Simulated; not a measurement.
# AlNH (doublet): one geometry, many settings at scale of all distances = 1.515

Aim: run AlNH (doublet) at one geometry under a spread of methods and options, and see what each costs and gives.

The runs use an electronic-structure code, Gaussian basis; the settings change from run to run.

23 further runs of the same task are left out: 3 for a known fault of the program, 1 for a mislabelled method, 18 that didn't finish, 1 set aside as unsound or not needed.

## 1. The geometry

The geometry derives from a PBE0/def2-TZVP stationary point (not a proven minimum). All distances are scaled together.

3 atoms, charge 0, spin multiplicity 2.

Atoms are counted from 1 here; the program's logs count them from 0.

No contacts short enough for the rule that draws bonds.

## 2. MRCISD+Q(relaxed)(3,6)/cc-pVDZ

in.yaml

```yaml
crystal:
  periodic: [false, false, false]
  atoms:
    - {symbol: Al, position_ang: [0.000000, 0.000000, 0.077012]}
    - {symbol: N, position_ang: [0.000000, 0.000000, -2.547868]}
    - {symbol: H, position_ang: [0.000000, 0.000000, 2.470856]}
basis:
  gaussian: {orbitals: cc-pVDZ}
magnetization: {spin_polarized: false, initial_magnetization: 1}
correlation: {method: fic_mrcisd_q_relaxed, electrons: outside_noble_gas, active_space: {window: {electrons: 3, orbitals: 6}}}
```

On the command line:

```
dft run in.yaml --threads 1 --pin off --events-out ev --progress --plain --max-ram 2393MiB
```

What it wrote (excerpt; [...] marks lines left out):

```text
Functional definition: HF
  name "HF"
  cite "Fock, Z. Phys. 61, 126 (1930) doi:10.1007/BF01340294"
  parent pbe
[...]
360 factors; integrals over basis functions are off by at most 1.2e-3 eV
[...]
mean field -8072.75699189 eV, -296.6683475408 hartree, gradient 3.5e-6 eV, S^2 0.750000; 15 other end points of the search recorded, 0 dependent functions left out
reference -8072.75699189 eV, -296.6683475408 hartree; 11, 10 occupied and 26, 27 virtual orbitals, 360 factors
state -8073.90547509 eV, -296.7105535198 hartree
contracted CI cycle   1: correlation -0.00000000 eV, -0.0000000000 hartree, residual 1.74e1 eV
contracted CI cycle   2: correlation -4.25266857 eV, -0.1562826875 hartree, residual 3.83e0 eV
contracted CI cycle   3: correlation -4.56169188 eV, -0.1676390844 hartree, residual 1.85e0 eV
contracted CI cycle   4: correlation -4.65891274 eV, -0.1712118853 hartree, residual 1.04e0 eV
contracted CI cycle   5: correlation -4.68806375 eV, -0.1722831653 hartree, residual 7.11e-1 eV
contracted CI cycle   6: correlation -4.70015251 eV, -0.1727274189 hartree, residual 5.36e-1 eV
contracted CI cycle   7: correlation -4.70569941 eV, -0.1729312635 hartree, residual 3.53e-1 eV
contracted CI cycle   8: correlation -4.70837041 eV, -0.1730294212 hartree, residual 1.76e-1 eV
contracted CI cycle   9: correlation -4.70907988 eV, -0.1730554937 hartree, residual 9.98e-2 eV
[...]
contracted CI cycle   4: correlation -4.54434572 eV, -0.1670016249 hartree, residual 1.02e0 eV
contracted CI cycle   5: correlation -4.57224906 eV, -0.1680270539 hartree, residual 7.56e-1 eV
contracted CI cycle   6: correlation -4.58781482 eV, -0.1685990851 hartree, residual 5.52e-1 eV
contracted CI cycle   7: correlation -4.59566630 eV, -0.1688876214 hartree, residual 3.21e-1 eV
contracted CI cycle   8: correlation -4.59834607 eV, -0.1689861013 hartree, residual 1.56e-1 eV
contracted CI cycle   9: correlation -4.59907589 eV, -0.1690129218 hartree, residual 1.01e-1 eV
contracted CI cycle  10: correlation -4.59937785 eV, -0.1690240184 hartree, residual 6.00e-2 eV
contracted CI cycle  11: correlation -4.59948011 eV, -0.1690277763 hartree, residual 3.29e-2 eV
contracted CI cycle  12: correlation -4.59951767 eV, -0.1690291569 hartree, residual 2.20e-2 eV
contracted CI cycle  13: correlation -4.59953570 eV, -0.1690298193 hartree, residual 1.55e-2 eV
contracted CI cycle  14: correlation -4.59954408 eV, -0.1690301274 hartree, residual 9.64e-3 eV
contracted CI cycle  15: correlation -4.59954666 eV, -0.1690302220 hartree, residual 5.06e-3 eV
contracted CI cycle  16: correlation -4.59954720 eV, -0.1690302419 hartree, residual 2.68e-3 eV
contracted CI cycle  17: correlation -4.59954734 eV, -0.1690302471 hartree, residual 1.26e-3 eV
contracted CI cycle  18: correlation -4.59954738 eV, -0.1690302486 hartree, residual 6.24e-4 eV
state -8073.71119845 eV, -296.7034139851 hartree; corrected -8079.09286908 eV, -296.9011867328 hartree
state -8073.90547509 eV, -296.7105535198 hartree; corrected -8079.37655970 eV, -296.9116121708 hartree
Total energy: -8079.37655970 eV, -296.9116121708 hartree
```

It took 7.5 s on 1 thread of Arm Neoverse V1, shared host.

From the report: 46 determinants; active occupations 1.69, 0.99, 0.30, 0.01, 0.01, 0.00.

## 3. CCSD on ROHF/aug-cc-pVDZ

in.yaml

```yaml
crystal:
  periodic: [false, false, false]
  atoms:
    - {symbol: Al, position_ang: [0.000000, 0.000000, 0.077012]}
    - {symbol: N, position_ang: [0.000000, 0.000000, -2.547868]}
    - {symbol: H, position_ang: [0.000000, 0.000000, 2.470856]}
basis:
  gaussian: {orbitals: aug-cc-pVDZ}
magnetization: {spin_polarized: false, initial_magnetization: 1}
hamiltonian: {pseudopotentials: {relativity: none}}
correlation: {method: ccsd, electrons: valence}
accuracy: high
output: {forces: true}
```

Launched as before.

What it wrote (excerpt; [...] marks lines left out):

```text
Functional definition: HF
  name "HF"
  cite "Fock, Z. Phys. 61, 126 (1930) doi:10.1007/BF01340294"
  parent pbe
[...]
1077 factors; integrals over basis functions are off by at most 3.6e-9 eV
[...]
mean field -8072.98903583 eV, -296.6768749983 hartree, gradient 1.1e-8 eV, S^2 0.750000; 18 other end points of the search recorded, 0 dependent functions left out
[...]
determinant -8072.98903583 eV, -296.6768749983 hartree, with singles and doubles -8079.34744104 eV, -296.9105420799 hartree
determinant -8072.15069718 eV, -296.6460666210 hartree, with singles and doubles -8078.35008835 eV, -296.8738900446 hartree
determinant -8072.09839925 eV, -296.6441447077 hartree, with singles and doubles -8078.30139057 eV, -296.8721004341 hartree
determinant -8071.71334767 eV, -296.6299943232 hartree, with singles and doubles -8078.38590193 eV, -296.8752061692 hartree
[...]
6 core orbitals not correlated: weight in the atoms' cores, before any rotation towards them, 1.000 or more for the frozen orbitals, at most 0.000 for the correlated occupied ones
reference -8072.98903583 eV, -296.6768749983 hartree; 5, 4 occupied and 48, 49 virtual orbitals, 1077 factors
second order -4.65178163 eV of doubles, -0.07659508 eV of singles
cycle   1  -6.33047051 eV  change   -1.2e-1 eV  update   3.3e-2
[...]
cycle  59  -6.50337839 eV  change   2.2e-12 eV  update  5.4e-10
WARN: the results are in doubt because among natural orbitals full CI differs from the method by -0.418 eV
[...]
Total energy: -8079.49241423 eV, -296.9158697461 hartree
Atom 0 at     0.000000     0.000000     0.077012 Å, force     0.000000     0.000000    -1.050488 eV/Å
Atom 1 at     0.000000     0.000000    -2.547868 Å, force    -0.000000    -0.000000     2.759742 eV/Å
Atom 2 at     0.000000     0.000000     2.470856 Å, force     0.000000    -0.000000    -1.709254 eV/Å
Dipole moment:     0.000000    -0.000000     0.711483 e Å
In doubt: among natural orbitals full CI differs from the method by -0.418 eV
```

It took 40 s on 1 thread of Arm Neoverse V1, shared host; peak memory 0.35 GiB.

From the report: correlation -6.5034 eV; T1 0.133; largest double amplitude 0.23. Mind the lines of doubt at the end of the log.

## 4. BCCD(T) on UHF/aug-cc-pVDZ

in.yaml

```yaml
crystal:
  periodic: [false, false, false]
  atoms:
    - {symbol: Al, position_ang: [0.000000, 0.000000, 0.077012]}
    - {symbol: N, position_ang: [0.000000, 0.000000, -2.547868]}
    - {symbol: H, position_ang: [0.000000, 0.000000, 2.470856]}
basis:
  gaussian: {orbitals: aug-cc-pVDZ}
magnetization: {spin_polarized: true, initial_magnetization: 1}
hamiltonian: {pseudopotentials: {relativity: scalar}}
correlation: {method: bccd_t, electrons: valence}
accuracy: high
output: {forces: true}
```

Launched as before.

What it wrote (excerpt; [...] marks lines left out):

```text
Functional definition: HF
  name "HF"
  cite "Fock, Z. Phys. 61, 126 (1930) doi:10.1007/BF01340294"
  parent pbe
[...]
1076 factors; integrals over basis functions are off by at most 3.4e-9 eV
[...]
mean field -8087.04413799 eV, -297.1933904757 hartree, gradient 1.2e-8 eV, S^2 2.756719; 24 other end points of the search recorded, 0 dependent functions left out
determinant -8087.04413799 eV, -297.1933904757 hartree, with singles and doubles -8091.31269383 eV, -297.3502570094 hartree
determinant -8086.37162920 eV, -297.1686762335 hartree, with singles and doubles -8091.69889823 eV, -297.3644497595 hartree
determinant -8086.27629216 eV, -297.1651726618 hartree, with singles and doubles -8091.57628809 eV, -297.3599439198 hartree
determinant -8086.27554491 eV, -297.1651452009 hartree, with singles and doubles -8091.59992626 eV, -297.3608126066 hartree
[...]
reference -8086.37162920 eV, -297.1686762335 hartree; 5, 4 occupied and 48, 49 virtual orbitals, 1076 factors
second order -3.87821339 eV of doubles, -0.00000000 eV of singles
cycle   1  -5.34460200 eV  change    1.6e-2 eV  update   2.6e-2
[...]
cycle  48  -5.34000172 eV  change  -9.1e-12 eV  update  3.0e-10
perturbative correction -0.33462754 eV, -0.0122973353 hartree
WARN: the results are in doubt because among natural orbitals the method converges to other amplitudes
[...]
Total energy: -8092.04625846 eV, -297.3772150123 hartree
Relativity: scalar
Atom 0 at     0.000000     0.000000     0.077012 Å, force     0.000000    -0.000000     0.243793 eV/Å
Atom 1 at     0.000000     0.000000    -2.547868 Å, force    -0.000000     0.000000     0.898695 eV/Å
Atom 2 at     0.000000     0.000000     2.470856 Å, force     0.000000     0.000000    -1.142488 eV/Å
Dipole moment:    -0.000000     0.000000     0.017230 e Å
In doubt: among natural orbitals the method converges to other amplitudes
```

It took 65 s on 1 thread of Arm Neoverse V1, shared host; peak memory 0.56 GiB.

From the report: ⟨S²⟩ of the determinant 2.002 (pure doublet: 0.75); correlation -5.6746 eV; largest double amplitude 0.13. The determinant is far from a pure spin state, so its energy mixes those of several spin states (harmless only where they are near-degenerate, as at dissociation). The program marks this result as in doubt; its last lines say why.

## 5. The runs in one table

 † marks a result that the program doubts.

| level | correlated | functions | energy (eV) | time |
| --- | --- | --- | --- | --- |
| MRCISD+Q(relaxed)(3,6)/cc-pVDZ | outside noble gas | 37 | -8079.3766 | 7.5 s |
| CCSD on ROHF/aug-cc-pVDZ † | valence | 59 | -8079.4924 | 40 s |
| BCCD(T) on UHF/aug-cc-pVDZ (relativity set) † | valence | 59 | -8092.0463 | 65 s |

## 6. What came out

| quantity | value |
| --- | --- |
| runs | 3 |
| quickest | MRCISD+Q(relaxed)(3,6)/cc-pVDZ, 7.5 s |
| slowest | BCCD(T) on UHF/aug-cc-pVDZ (relativity set) †, 65 s |

What this shows: Total energies in different bases, with other cores or another treatment of relativity can't be set against each other. BCCD(T) on UHF/aug-cc-pVDZ (relativity set) † took 9 times as long as MRCISD+Q(relaxed)(3,6)/cc-pVDZ; the jobs differ in more than the method.
